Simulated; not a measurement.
**CH₄Si (triplet): one geometry, many settings at distance C1–H5 along a hydrogen transfer = 1.251 Å**

Aim: run CH₄Si (triplet) at one geometry under a spread of methods and options, and see what each costs and gives.

Method: the settings change from run to run; program: unnamed code, Gaussian basis.

7 further runs of the same task are left out: 1 for a mislabelled method, 4 that didn't finish, 2 set aside as unsound or not needed.

**1. The system**

The geometry derives from fragments relaxed apart (PBE0/def2-TZVP) and kept rigid, so it is no stationary point. A hydrogen atom is moved between rigid fragments.

6 atoms, charge 0, spin multiplicity 3.

Atoms are counted from 1 here; the program's logs count them from 0.

Bond lengths: C1–H2 1.090 Å, C1–H3 1.090 Å, C1–H4 1.090 Å, C1–H5 1.251 Å, H5–Si6 1.655 Å. Angles: H2–C1–H3 109.5°, H2–C1–H4 109.5°, H2–C1–H5 109.5°, H3–C1–H4 109.5°, H3–C1–H5 109.5°, H4–C1–H5 109.5°, C1–H5–Si6 180.0°.

**2. NEVPT2(4,4)/6-31G***

Contents of in.yaml:

```yaml
crystal:
  periodic: [false, false, false]
  atoms:
    - {symbol: C, position_ang: [-1.853227, 0.000000, 0.000000]}
    - {symbol: H, position_ang: [-2.216433, 1.027301, 0.000000]}
    - {symbol: H, position_ang: [-2.216433, -0.513650, 0.889668]}
    - {symbol: H, position_ang: [-2.216433, -0.513650, -0.889669]}
    - {symbol: H, position_ang: [-0.602227, 0.000000, 0.000000]}
    - {symbol: Si, position_ang: [1.052773, 0.000000, 0.000000]}
basis:
  gaussian: {orbitals: "6-31G*", point_charges: [{charge: -1.00, position_ang: [5.047, -0.195, -0.341]}]}
magnetization: {spin_polarized: false, initial_magnetization: 2}
correlation: {method: sc_nevpt2, electrons: valence, active_space: {window: {electrons: 4, orbitals: 4}, states: [{multiplicity: 3, weights: [1, 1]}]}}
```

On the command line:

```bash
$ dft run in.yaml --threads 1 --pin off --events-out ev --progress --plain --max-ram 2393MiB
```

The log of the run:

```text
Functional definition: HF
  name "HF"
  cite "Fock, Z. Phys. 61, 126 (1930) doi:10.1007/BF01340294"
  parent pbe
  exchange = exact_x
  correlation = 0
759 factors; integrals over basis functions are off by at most 1.4e-7 eV
mean field evaluation 1: about -8951.1354 eV, gradient 1.6e1 eV
mean field evaluation 2: about -8951.1499 eV, gradient 1.6e1 eV
mean field evaluation 4: about -8952.1381 eV, gradient 1.8e0 eV
mean field evaluation 8: about -8952.1607 eV, gradient 3.7e-2 eV
mean field evaluation 16: about -8952.1574 eV, gradient 7.3e-1 eV
mean field evaluation 32: about -8952.1554 eV, gradient 2.7e-1 eV
mean field -8952.16070300 eV, -328.9858378427 hartree, gradient 1.3e-6 eV, S^2 2.000000; 6 other end points of the search recorded, 0 dependent functions left out
reference -8952.16070300 eV, -328.9858378427 hartree; 13, 11 occupied and 29, 31 virtual orbitals, 759 factors
state -8952.38180476 eV, -328.9939631825 hartree
state -8951.25514485 eV, -328.9525591946 hartree
state -8952.38180476 eV, -328.9939631825 hartree; corrected -8957.46700622 eV, -329.1808408892 hartree
state -8951.25514485 eV, -328.9525591946 hartree; corrected -8956.45870483 eV, -329.1437864968 hartree
Total energy: -8956.96285552 eV, -329.1623136930 hartree
```

It took 0.87 s on 1 thread of Arm Neoverse V2, shared host.

From the report: 36 determinants; active occupations (of the averaged states) 1.96, 1.00, 0.52, 0.52.

**3. BCCD on ROHF/def2-SVP**

Changes to in.yaml since step 2:

```diff
@@ -10,4 +10,4 @@
 basis:
-  gaussian: {orbitals: "6-31G*", point_charges: [{charge: -1.00, position_ang: [5.047, -0.195, -0.341]}]}
+  gaussian: {orbitals: def2-SVP}
 magnetization: {spin_polarized: false, initial_magnetization: 2}
-correlation: {method: sc_nevpt2, electrons: valence, active_space: {window: {electrons: 4, orbitals: 4}, states: [{multiplicity: 3, weights: [1, 1]}]}}
+correlation: {method: bccd, electrons: valence}
```

Same command.

The log of the run (excerpt; [...] marks lines left out):

```text
Functional definition: HF
  name "HF"
  cite "Fock, Z. Phys. 61, 126 (1930) doi:10.1007/BF01340294"
  parent pbe
[...]
527 factors; integrals over basis functions are off by at most 1.4e-3 eV
[...]
mean field -8949.31223720 eV, -328.8811586552 hartree, gradient 3.5e-6 eV, S^2 2.000000; 7 other end points of the search recorded, 0 dependent functions left out
[...]
determinant -8949.31223720 eV, -328.8811586552 hartree, with singles and doubles -8956.38732107 eV, -329.1411631918 hartree
determinant -8948.28621427 eV, -328.8434530083 hartree, with singles and doubles -8955.51190043 eV, -329.1089920770 hartree
6 core orbitals not correlated: weight in the atoms' cores, before any rotation towards them, 1.000 or more for the frozen orbitals, at most 0.000 for the correlated occupied ones
reference -8949.31223720 eV, -328.8811586552 hartree; 7, 5 occupied and 39, 41 virtual orbitals, 527 factors
second order -5.93036433 eV of doubles, -0.07112864 eV of singles
cycle   1  -7.07161180 eV  change    3.5e-3 eV  update   4.8e-3
[...]
cycle   9  -7.06828755 eV  change    1.2e-6 eV  update   6.4e-6
Total energy: -8956.38052474 eV, -329.1409134315 hartree
```

Run time: 3 s. Hardware: 1 thread of Arm Neoverse V2, shared host.

From the report: correlation -7.0683 eV; largest double amplitude 0.09.

**4. HF/cc-pVDZ**

Changes to in.yaml since step 3:

```diff
@@ -10,4 +10,6 @@
 basis:
-  gaussian: {orbitals: def2-SVP}
+  gaussian: {orbitals: cc-pVDZ, point_charges: [{charge: -1.00, position_ang: [5.816, -0.860, -0.733]}]}
 magnetization: {spin_polarized: false, initial_magnetization: 2}
-correlation: {method: bccd, electrons: valence}
+hamiltonian: {xc: hf}
+scf: {lower_state_search: off}
+output: {orbitals: {seedname: orbitals}}
```

Launched as before.

The log of the run:

```text
Functional definition: HF
  name "HF"
  cite "Fock, Z. Phys. 61, 126 (1930) doi:10.1007/BF01340294"
  parent pbe
  exchange = exact_x
  correlation = 0
these checks for a lower state are left out or cut short: stability, starts, cluster_reference, orbital_swaps, neighbouring_geometries, increment
491 factors; integrals over basis functions are off by at most 9.8e-4 eV
mean field evaluation 1: about -8949.7846 eV, gradient 2.1e1 eV
mean field evaluation 2: about -8949.8181 eV, gradient 2.1e1 eV
mean field evaluation 4: about -8951.8351 eV, gradient 2.3e0 eV
mean field evaluation 8: about -8952.5648 eV, gradient 1.2e0 eV
mean field evaluation 16: about -8952.7148 eV, gradient 1.5e-6 eV
mean field -8952.71475988 eV, -329.0061990576 hartree, gradient 1.6e-6 eV, S^2 2.000000; 0 other end points of the search recorded, 0 dependent functions left out
reference -8952.71475988 eV, -329.0061990576 hartree; 13, 11 occupied and 39, 41 virtual orbitals, 491 factors
Total energy: -8952.71475988 eV, -329.0061990576 hartree
Checks for a lower state left out: stability, starts, cluster_reference, orbital_swaps, neighbouring_geometries, increment
```

It took 0.24 s on 1 thread of Arm Neoverse V2, shared host.

**5. BCCD(T)/def2-SVP**

Changes to in.yaml since step 4:

```diff
@@ -10,6 +10,7 @@
 basis:
-  gaussian: {orbitals: cc-pVDZ, point_charges: [{charge: -1.00, position_ang: [5.816, -0.860, -0.733]}]}
+  gaussian: {orbitals: def2-SVP}
 magnetization: {spin_polarized: false, initial_magnetization: 2}
-hamiltonian: {xc: hf}
+hamiltonian: {xc: {name: B3LYP}, pseudopotentials: {relativity: scalar}}
+correlation: {method: bccd_t, electrons: outside_noble_gas}
 scf: {lower_state_search: off}
-output: {orbitals: {seedname: orbitals}}
+output: {forces: true}
```

The command is unchanged.

The log of the run (excerpt; [...] marks lines left out):

```text
Functional definition: B3LYP
  name "B3LYP"
  cite "Stephens, Devlin, Chabalowski & Frisch, J. Phys. Chem. 98, 11623 (1994) doi:10.1021/j100096a001"
  cite "Becke, Phys. Rev. A 38, 3098 (1988) doi:10.1103/PhysRevA.38.3098"
  cite "Lee, Yang & Parr, Phys. Rev. B 37, 785 (1988) doi:10.1103/PhysRevB.37.785"
  cite "Vosko, Wilk & Nusair, Can. J. Phys. 58, 1200 (1980) doi:10.1139/p80-159"
[...]
527 factors; integrals over basis functions are off by at most 1.4e-3 eV
[...]
mean field -8988.46085227 eV, -330.3198437233 hartree, gradient 7.6e-6 eV, S^2 2.000000; 0 other end points of the search recorded, 0 dependent functions left out
6 core orbitals not correlated: weight in the atoms' cores, before any rotation towards them, 1.000 or more for the frozen orbitals, at most 0.000 for the correlated occupied ones
[...]
cycle   1  -6.98874174 eV  change   -6.2e-1 eV  update   7.1e-2
[...]
cycle  15  -7.27652920 eV  change   -4.9e-8 eV  update   2.0e-7
perturbative correction -0.19345437 eV, -0.0071093169 hartree
[...]
Total energy: -8971.73715026 eV, -329.7052590103 hartree
Relativity: scalar
Atom 0 at    -1.853227     0.000000     0.000000 Å, force     1.817702     0.000019     0.000000 eV/Å
Atom 1 at    -2.216433     1.027301     0.000000 Å, force     0.243032     0.413554    -0.000000 eV/Å
Atom 2 at    -2.216433    -0.513650     0.889668 Å, force     0.243026    -0.206786     0.358161 eV/Å
Atom 3 at    -2.216433    -0.513650    -0.889669 Å, force     0.243026    -0.206786    -0.358161 eV/Å
Atom 4 at    -0.602227     0.000000     0.000000 Å, force    -4.307252    -0.000000     0.000000 eV/Å
Atom 5 at     1.052773     0.000000     0.000000 Å, force     1.760466     0.000000     0.000000 eV/Å
Dipole moment:    -0.476409     0.000000     0.000000 e Å
Checks for a lower state left out: starts, cluster_reference, orbital_swaps, neighbouring_geometries, increment
```

Run time: 8.5 s. Hardware: 1 thread of Arm Neoverse V2, shared host; peak memory 0.26 GiB.

From the report: correlation -7.4700 eV; largest double amplitude 0.09.

**6. All runs side by side**

```tsv
level	correlated	functions	energy (eV)	time
NEVPT2(4,4)/6-31G* (mean of several states, beside a point charge)	valence	42	-8956.9629	0.87 s
BCCD on ROHF/def2-SVP	valence	52	-8956.3805	3 s
HF/cc-pVDZ (beside a point charge)		52	-8952.7148	0.24 s
BCCD(T)/def2-SVP (on B3LYP orbitals, relativity set)	outside noble gas	52	-8971.7372	8.5 s
```

**7. Outcome**

```
quantity                                                        value
    runs                                                            4
quickest                   HF/cc-pVDZ (beside a point charge), 0.24 s
 slowest  BCCD(T)/def2-SVP (on B3LYP orbitals, relativity set), 8.5 s
```

Total energies in different bases, with other cores or another treatment of relativity can't be set against each other. BCCD(T)/def2-SVP (on B3LYP orbitals, relativity set) took 36 times as long as HF/cc-pVDZ (beside a point charge); the jobs differ in more than the method.
